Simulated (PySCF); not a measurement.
HLi, charge +1, doublet, at the geometry of the source list (a state made from the parent by changing its charge; the spin is typed, not shown lowest); PBE/def2-SV(P) (PySCF).

The PySCF input:
```python
from pyscf import gto, scf, dft

mol = gto.Mole()
mol.atom = '''
    Li    0.382700    0.116100   -0.559600
    H    -0.382700   -0.116100    0.559600
'''
mol.basis = 'def2-sv(p)'
mol.charge = 1
mol.spin = 1
mol.verbose = 4
mol.build()

mf = dft.UKS(mol)
mf.xc = 'pbe'
mf.kernel()
```

What the program printed (banner, timings and long lists left out):

```
PySCF version 2.14.0

[INPUT] verbose = 4
[INPUT] num. atoms = 2
[INPUT] num. electrons = 3
[INPUT] charge = 1
[INPUT] spin (= nelec alpha-beta = 2S) = 1
[INPUT] symmetry False subgroup None
[INPUT] Mole.unit = angstrom
[INPUT] Symbol           X                Y                Z      unit          X                Y                Z       unit  Magmom
[INPUT]  1 Li     0.382700000000   0.116100000000  -0.559600000000 AA    0.723198187871   0.219397203062  -1.057490739307 Bohr   0.0
[INPUT]  2 H     -0.382700000000  -0.116100000000   0.559600000000 AA   -0.723198187871  -0.219397203062   1.057490739307 Bohr   0.0

nuclear repulsion = 1.15403825391246
number of shells = 7
number of NR pGTOs = 20
number of NR cGTOs = 11
basis = def2-sv(p)
ecp = {}

******** <class 'pyscf.dft.uks.UKS'> ********
method = UKS
initial guess = minao
damping factor = 0
level_shift factor = 0
DIIS = <class 'pyscf.scf.diis.CDIIS'>
diis_start_cycle = 1
diis_space = 8
diis_damp = 0
SCF conv_tol = 1e-09
SCF conv_tol_grad = None
SCF max_cycles = 50
direct_scf = True
direct_scf_tol = 1e-13
number electrons alpha = 2  beta = 1
XC library pyscf.dft.libxc version 7.1.2
    S. Lehtola, C. Steigemann, M. J. T. Oliveira, and M. A. L. Marques,  SoftwareX 7, 1–5 (2018)
XC functionals = pbe
    J. P. Perdew, K. Burke, and M. Ernzerhof,  Phys. Rev. Lett. 77, 3865 (1996)
    J. P. Perdew, K. Burke, and M. Ernzerhof,  Phys. Rev. Lett. 78, 1396 (1997)
    J. P. Perdew, K. Burke, and M. Ernzerhof,  Phys. Rev. Lett. 77, 3865 (1996)
    J. P. Perdew, K. Burke, and M. Ernzerhof,  Phys. Rev. Lett. 78, 1396 (1997)
radial grids:
    Treutler-Ahlrichs [JCP 102, 346 (1995); DOI:10.1063/1.469408] (M4) radial grids

becke partition: Becke, JCP 88, 2547 (1988); DOI:10.1063/1.454033
pruning grids: <function nwchem_prune>
grids dens level: 3
symmetrized grids: False
atomic radii adjust function: <function treutler_atomic_radii_adjust>
small_rho_cutoff = 0
Set gradient conv threshold to 3.16228e-05
tot grids = 23536
init E= -7.92699153548931

cycle= 1 E= -7.71670331590657  delta_E= 0.21  |g|= 0.0702  |ddm|= 0.689
cycle= 2 E= -7.72365508313113  delta_E= -0.00695  |g|= 0.00902  |ddm|= 0.158
cycle= 3 E= -7.72374032053961  delta_E= -8.52e-05  |g|= 0.000221  |ddm|= 0.0175
cycle= 4 E= -7.72374035225515  delta_E= -3.17e-08  |g|= 9.43e-06  |ddm|= 0.000368
cycle= 5 E= -7.72374035230139  delta_E= -4.62e-11  |g|= 2.95e-07  |ddm|= 9.13e-06
Extra cycle  E= -7.72374035230145  delta_E= -6.22e-14  |g|= 2.5e-08  |ddm|= 5.25e-07
converged SCF energy = -7.72374035230145  <S^2> = 0.75000239  2S+1 = 2.0000024
```
